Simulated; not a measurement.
Task: MgSe (rock salt, Fm-3m) is relaxed with PBE in a plane-wave PAW code. What lattice parameters of the conventional cell result?

Result: a = 5.508 Å.

Task: Is it a metal or does it have a gap at this level?

Result: A gap of 1.77 eV, indirect.

Measured, for comparison: a (Å) 5.460 [room temperature; as given in M J Lucero, T M Henderson, G E Scuseria, Journal of Physics Condensed Matter (2012), arXiv:1111.4515] against 5.508. The calculation is for a static lattice.

Symmetry was held in the PBE relaxation. Scalar-relativistic: spin–orbit coupling is off unless named, which matters more the heavier the elements.

Potentials: the later of the program's two PAW sets.
